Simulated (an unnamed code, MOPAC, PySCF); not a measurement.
**Ladder of methods for the band gap of zinc-blende AlN (metastable phase)**

Reference value: 5.34 eV (measured, temperature not stated, not corrected to a static lattice; as tabulated in Deguchi et al. (2016), arXiv:1512.06930).

| level (code) | value (eV) | cell (Å³/atom) |
|---|---|---|
| PM3 semi-empirical Hartree-Fock (MOPAC) | 6.54 | 10.50 |
| LDA (unnamed code) | (withheld) | 10.50 |
| BLYP (unnamed code) | 3.68 (indirect) | 10.50 |
| PBE (unnamed code) | (withheld) | 10.50 |
| PBEsol (unnamed code) | 3.19 (indirect) | 10.50 |
| PBEsol-D3(BJ) (unnamed code) | 3.20 (indirect) | 10.31 |
| rVV10 (unnamed code) | (withheld) | 10.73 |
| r²SCAN+rVV10 (unnamed code) | 3.90 (indirect) | 10.39 |
| r²SCAN0 (unnamed code) | (withheld) | 10.50 |
| r²SCANh (unnamed code) | 4.63 (indirect) | 10.50 |
| Hartree–Fock (unnamed code) | 12.04 (indirect) | 10.50 |
| G0W0@PBE (PySCF) | 5.05 ± 0.09 | 10.50 |

Task: Some entries are withheld; supply them.

Result: 
- LDA (unnamed code), value (eV): 3.24 (indirect)
- PBE (unnamed code), value (eV): 3.32 (indirect)
- rVV10 (unnamed code), value (eV): 3.46 (indirect)
- r²SCAN0 (unnamed code), value (eV): 5.69 (indirect)

Differences against the reference: PM3 semi-empirical Hartree-Fock (MOPAC) +1.20 eV, LDA -2.10 eV, BLYP -1.66 eV, PBE -2.02 eV, PBEsol -2.15 eV, PBEsol-D3(BJ) -2.14 eV, rVV10 -1.88 eV, r²SCAN+rVV10 -1.44 eV, r²SCAN0 +0.35 eV, r²SCANh -0.71 eV, Hartree–Fock +6.70 eV, G0W0@PBE -0.29 eV.

Leaving aside PM3 semi-empirical Hartree-Fock (MOPAC) (doubt noted below): Once the reference is moved by up to 0.37 eV (a margin picked here for doubts on the reference and the settings, and for temperature and zero-point motion) and values within 0.03 eV count as equal, the nearest can be G0W0@PBE (-0.29 eV) or r²SCAN0 (+0.35 eV). Farthest off among them: Hartree–Fock (+6.70 eV).

Semilocal Kohn–Sham gaps run low as a rule, and all computed gaps are for a static lattice, while measured ones hold electron–phonon shifts unless said otherwise.  A ± on a computed value is a rough bar: the spread of its extrapolation, a floor set from checks against published values, or a statistical error. PM3 semi-empirical Hartree-Fock (MOPAC): the gap is read on the k mesh or supercell of the run alone and can be too large. PM3 semi-empirical Hartree-Fock (MOPAC): the method was fitted mainly to molecules. PM3 semi-empirical Hartree-Fock (MOPAC): gaps of these semi-empirical methods are Hartree–Fock-like level differences, and their formation enthalpies are fitted 298 K values. Values are at the measured cell; PBEsol-D3(BJ) at the level's own relaxed cell; rVV10 at the level's own relaxed cell; r²SCAN+rVV10 at the level's own equilibrium cell. Cutoffs and k meshes differ between the levels. The unnamed code's density-functional and Hartree–Fock values are scalar-relativistic unless marked +SOC, with PAW data made under PBE.

Differences are worked out from the printed values.
